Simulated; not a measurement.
**YGa2, first-principles data**

YGa2:
```
YGa2
1.0
    4.16144     0.00000     0.00000
   -2.08072     3.60391     0.00000
    0.00000     0.00000     4.04276
Ga Y
2 1
Direct
  0.33333   0.66667   0.50000
  0.66667   0.33333   0.50000
  0.00000   0.00000   0.00000
```

Space group P6/mmm (No. 191); conventional cell a = b = 4.161 Å, c = 4.043 Å, α = β = 90.00°, γ = 120.00°.

Method: the unnamed program at the PBEsol level (PAW). Geometry: relaxed at this level of theory. Other levels are named where they apply.

Cell and energy:

```
Property                                                      Result
-----------------------------------------------------  -------------
Volume per atom                                             20.21 Å³
Density                                                   6.25 g/cm³
Formation energy from the elements (no fitted shifts)  -0.72 eV/atom
```

Electronic structure:

```
Quantity                                                                     Value
------------------------------------  --------------------------------------------
Electronic character                                             metallic (no gap)
Density of states at the Fermi level  0.40 states/eV per atom (mean over ±0.08 eV)
Gap with spin–orbit coupling                                       none (metallic)
```

Mechanics:

```
Quantity                                                                                        Result
--------------------------------------------  --------------------------------------------------------
Elastic constants (relaxed ions, GPa)         C11 = 193, C12 = 55.6, C13 = 43.0, C33 = 102, C44 = 62.7
Mechanical stability                                            stable (all eigenvalues of C positive)
Hill bulk and shear moduli                                                           81.5 and 60.4 GPa
Young's modulus                                                                                145 GPa
Poisson's ratio                                                                                   0.20
Debye temperature from the elastic constants                                                     375 K
```

Charges:

```
Quantity                    Result
-------------  -------------------
Bader charges  Ga -0.75, Y +1.49 e
```

Measured values beside these (the calculation is for a static lattice, so differences also hold thermal and zero-point effects unless the basis says static lattice):

| quantity | measured | PBEsol | basis and source |
|---|---|---|---|
| ΔH_f (eV/atom) | -0.71 | -0.72 | room temperature; 298 K; as given in Amanda Wang, Ryan Kingsbury, Matthew McDermott et al., Scientific Reports (2021), doi:10.1038/s41598-021-94550-5 |

The workflow started from an entry of the Crystallography Open Database (COD). Its standing as an ambient phase is unchecked. Symmetry was held in the PBEsol relaxation; whether a distortion lowers the energy is not shown. The run is not spin-polarised. As this level gives no gap, shear constants depend on the k-mesh and smearing (Fermi–Dirac, 0.1 eV here). Axis ratios of metals converge slowly with the k-mesh, so a and c are less sure than the volume. On the denser mesh and wider smearing of the elastic run this cell carries a stress of 0.4 GPa. The references are the lowest solids computed at this level, not always the standard phases. Scalar-relativistic: spin–orbit coupling is off unless named, which matters more the heavier the elements.

Potentials: the later of the program's two PAW sets.
